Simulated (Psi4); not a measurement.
# SiH2Cl2 (dichlorosilane (DCS)): HF/3-21G

Aim: the vertical singlet–triplet gap of SiH2Cl2 (dichlorosilane (DCS)) at HF/3-21G, from 2 runs. 

The calculation is run with Psi4 1.11.

2 further runs of the same task are left out: 2 set aside as unsound or not needed.

**The experiment to reproduce.**

NIST CCCBDB quotes, for the gas: dipole moment 1.13 D.

The results are compared with them further down.

## (1) The system as given

The species is SiH2Cl2 (5 atoms), meant as a singlet with charge 0. SMILES: `Cl[SiH2]Cl`. Geometry: relaxed at PBE0-D4/def2-TZVP.

Bond lengths: Cl1–Si2 2.040 Å, Si2–Cl3 2.040 Å, Si2–H4 1.476 Å, Si2–H5 1.476 Å. Angles: Cl1–Si2–Cl3 110.1°, Cl1–Si2–H4 108.5°, Cl1–Si2–H5 108.5°, Cl3–Si2–H4 108.5°, Cl3–Si2–H5 108.5°, H4–Si2–H5 112.7°.

## (2) The energy at HF/3-21G

File job.inp:

```
memory 1600 MB

molecule {
  0 1
  Cl    -1.95794524    -0.74341826     3.04113625
  Si     0.25851453    -0.13549336    -0.05461309
  Cl    -1.51026912     2.26162423    -2.50199739
  H      0.66518360    -2.57418493    -1.34397322
  H      2.63900253     1.05182156     0.78121278
  units au
  symmetry c1
  no_reorient
  no_com
}

set basis 3-21G
set reference rhf
set puream true
set e_convergence 1e-09
set d_convergence 1e-08
set scf_type pk

E, wfn = energy("scf", return_wfn=True)
oeprop(wfn, "MULLIKEN_CHARGES", "MAYER_INDICES", "LOWDIN_CHARGES")
print_variables()
```

Started as:

```sh
$ psi4 -i job.inp -o job.out -n 1
```

job.out:

```text
[...]
  Running in c1 symmetry.
[...]
  Nuclear repulsion =  191.963421061022473
[...]
  Multiplicity = 1
[...]
  Nalpha       = 25
  Nbeta        = 25
[...]
    Number of basis functions: 43
[...]
   @RHF iter   1: -1203.18240304628603   -1.32314e-01   4.56323e-03 ADIIS/DIIS
[...]
   @RHF iter   9: -1203.21367424553205    2.27374e-13   2.77765e-09 DIIS
[...]
    Orbital Energies [Eh]
    ---------------------
    Doubly Occupied:
       1A   -104.121787     2A   -104.121656     3A    -68.411341
       4A    -10.518644     5A    -10.518182     6A     -7.981663
       7A     -7.981543     8A     -7.977523     9A     -7.977387
      10A     -7.977285    11A     -7.977209    12A     -6.224934
      13A     -4.321464    14A     -4.319820    15A     -4.318438
      16A     -1.156358    17A     -1.120162    18A     -0.761095
      19A     -0.592138    20A     -0.571414    21A     -0.557097
      22A     -0.491687    23A     -0.486587    24A     -0.476324
      25A     -0.465272
[...]
  @RHF Final Energy: -1203.21367424553205
   => Energetics <=
    Nuclear Repulsion Energy =            191.9634210610224727
    One-Electron Energy =               -2047.5001766437546848
    Two-Electron Energy =                 652.3230813372000512
    Total Energy =                      -1203.2136742455322747
[...]
 Multipole Moments:
 ------------------------------------------------------------------------------------
     Multipole            Electronic (a.u.)      Nuclear  (a.u.)        Total (a.u.)
 ------------------------------------------------------------------------------------
 L = 1.  Multiply by 2.5417464519 to convert [e a0] to [Debye]
 Dipole X            :         53.0238841          -52.0362546            0.9876295
 Dipole Y            :        -22.8335817           22.3902311           -0.4433506
 Dipole Z            :         -7.9987233            7.8380169           -0.1607063
 Magnitude           :                                                    1.0944398
[...]
  Mulliken Charges: (a.u.)
   Center  Symbol    Alpha    Beta     Spin     Total
       1    CL     8.71380  8.71380  0.00000 -0.42760
       2    SI     6.43389  6.43389  0.00000  1.13223
       3    CL     8.71379  8.71379  0.00000 -0.42758
       4     H     0.56926  0.56926  0.00000 -0.13852
       5     H     0.56926  0.56926  0.00000 -0.13852
   Total alpha = 25.00000, Total beta = 25.00000, Total charge =  0.00000
  Lowdin Charges: (a.u.)
   Center  Symbol    Alpha    Beta     Spin     Total
       1    CL     8.63050  8.63050  0.00000 -0.26100
[...]
```

Wall time 1.8 s (1 thread of Intel Xeon Platinum 8375C at 2.90GHz (Ice Lake), shared host); peak memory 0.19 GiB.

## (3) The triplet: energy and gradient at UHF/3-21G

File cl2h2si.json:

```json
{
  "schema_name": "qcschema_input",
  "schema_version": 1,
  "molecule": {
    "schema_name": "qcschema_molecule",
    "schema_version": 2,
    "symbols": ["Cl", "Si", "Cl", "H", "H"],
    "geometry": [-1.95794524, -0.74341826, 3.04113625, 0.25851453, -0.13549336, -0.05461309, -1.51026912, 2.26162423, -2.50199739, 0.6651836, -2.57418493, -1.34397322, 2.63900253, 1.05182156, 0.78121278],
    "molecular_charge": 0,
    "molecular_multiplicity": 3,
    "fix_symmetry": "c1"
  },
  "driver": "gradient",
  "model": {
    "method": "hf",
    "basis": "3-21G"
  },
  "keywords": {
    "reference": "uhf",
    "puream": true,
    "e_convergence": 1e-09,
    "d_convergence": 1e-08,
    "scf_type": "pk",
    "maxiter": 200,
    "scf_properties": ["LOWDIN_CHARGES", "WIBERG_LOWDIN_INDICES", "MULLIKEN_CHARGES"]
  }
}
```

Started as:

```sh
$ psi4 --qcschema cl2h2si.json -n 1 --memory 1600MB
```

stdout:

```text
[...]
  Running in c1 symmetry.
[...]
  Nuclear repulsion =  191.963421061022530
[...]
  Multiplicity = 3
[...]
  Nalpha       = 26
  Nbeta        = 24
[...]
    Number of basis functions: 43
[...]
   @UHF iter   1: -1202.86354843549657    1.86540e-01   4.02687e-03 DIIS/ADIIS
[...]
   @UHF iter  29: -1202.89119194507361   -1.58934e-10   5.77483e-09 DIIS
[...]
   @S^2 Observed:                2.019309052E+00
[...]
  @UHF Final Energy: -1202.89119194507361
   => Energetics <=
    Nuclear Repulsion Energy =            191.9634210610225296
    One-Electron Energy =               -2046.7250505639535731
    Two-Electron Energy =                 651.8704375578573718
    Total Energy =                      -1202.8911919450738424
  UHF NO Occupations:
  HONO-2 :   24  A 1.9946519
  HONO-1 :   25  A 1.0000000
[...]
 Multipole Moments:
 ------------------------------------------------------------------------------------
     Multipole            Electronic (a.u.)      Nuclear  (a.u.)        Total (a.u.)
 ------------------------------------------------------------------------------------
 L = 1.  Multiply by 2.5417464519 to convert [e a0] to [Debye]
 Dipole X            :         -2.9305446            3.3608640            0.4303194
 Dipole Y            :          1.3148216           -1.5089095           -0.1940879
 Dipole Z            :          0.4746823           -0.5468273           -0.0721449
 Magnitude           :                                                    0.4775456
[...]
  Mulliken Charges: (a.u.)
   Center  Symbol    Alpha    Beta     Spin     Total
       1    CL     8.72154  8.48240  0.23914 -0.20394
       2    SI     7.33138  6.45401  0.87737  0.21461
       3    CL     8.72160  8.48198  0.23961 -0.20358
       4     H     0.61313  0.29009  0.32304  0.09678
       5     H     0.61235  0.29151  0.32084  0.09614
   Total alpha = 26.00000, Total beta = 24.00000, Total charge =  0.00000
  Lowdin Charges: (a.u.)
   Center  Symbol    Alpha    Beta     Spin     Total
       1    CL     8.77780  8.39326  0.38454 -0.17106
[...]
  -Total Gradient:
     Atom            X                  Y                   Z
    ------   -----------------  -----------------  -----------------
       1        0.060765909207    -0.001373208365    -0.054008439699
       2       -0.088280203750     0.039398088935     0.014187697562
       3        0.053536607100    -0.049875169250     0.035464529020
       4       -0.008754531979     0.013796446826     0.006789983401
       5       -0.017267780577    -0.001946158144    -0.002433770306
[...]
```

The result, in JSON:

```text
{
 "driver": "gradient",
 "model": {
  "method": "hf",
  "basis": "3-21G"
 },
 "success": true,
 "return_result": [0.06076590920730968, -0.0013732083654589416, -0.05400843969903217, -0.0882802037496995, 0.03939808893538077, 0.014187697561814837, 0.05353660709952776, -0.04987516925049059, 0.03546452901976263, -0.008754531979033848, 0.013796446825593583, 0.006789983401498917, -0.017267780577147757, -0.0019461581436064773, -0.002433770306226629],
 "properties": {
  "calcinfo_nbasis": 43,
  "calcinfo_nmo": 43,
  "calcinfo_nalpha": 26,
  "calcinfo_nbeta": 24,
  "calcinfo_natom": 5,
  "nuclear_repulsion_energy": 191.96342106102253,
  "return_energy": -1202.8911919450736,
  "return_gradient": [0.06076590920730968, -0.0013732083654589416, -0.05400843969903217, -0.0882802037496995, 0.03939808893538077, 0.014187697561814837, 0.05353660709952776, -0.04987516925049059, 0.03546452901976263, -0.008754531979033848, 0.013796446825593583, 0.006789983401498917, -0.017267780577147757, -0.0019461581436064773, -0.002433770306226629],
  "scf_one_electron_energy": -2046.7250505639536,
  "scf_two_electron_energy": 651.8704375578574,
  "scf_dipole_moment": [0.43031937859802527, -0.19408793125265555, -0.07214493716287029],
  "scf_total_energy": -1202.8911919450736,
  "scf_total_gradient": [0.06076590920730968, -0.0013732083654589416, -0.05400843969903217, -0.0882802037496995, 0.03939808893538077, 0.014187697561814837, 0.05353660709952776, -0.04987516925049059, 0.03546452901976263, -0.008754531979033848, 0.013796446825593583, 0.006789983401498917, -0.017267780577147757, -0.0019461581436064773, -0.002433770306226629],
  "scf_iterations": 29
 }
}
```

It took 2.9 s on 1 thread of Intel Xeon Platinum 8375C at 2.90GHz (Ice Lake), shared host; peak memory 0.19 GiB.

## (4) What came out

At HF/3-21G:

| quantity | value |
| --- | --- |
| singlet: total energy | -1203.21367 Eh |
| singlet: dipole moment | 2.78 D |
| singlet: HOMO energy | -12.66 eV |
| singlet: LUMO energy | 3.01 eV |
| singlet: HOMO–LUMO gap | 15.67 eV |
| triplet: total energy | -1202.89119 Eh |
| triplet: dipole moment | 1.21 D |
| triplet: HOMO energy (highest over α and β) | -3.93 eV |
| triplet: ⟨S²⟩ | 2.019 |
| triplet: largest force on an atom | 5.024 eV/Å |
| vertical energy of the triplet above the singlet | 8.775 eV |

What this shows: At this shape the triplet lies 8.78 eV (847 kJ/mol) above the singlet. Mulliken charges (singlet) run from -0.43 on Cl1 to +1.13 on Si2; they depend strongly on the basis. At HF/3-21G: Experiment gives 1.13 D for the dipole moment (NIST CCCBDB), so the computed value is 1.65 D (146 %) too high. Mulliken charges (triplet) run from -0.20 on Cl1 to +0.21 on Si2.
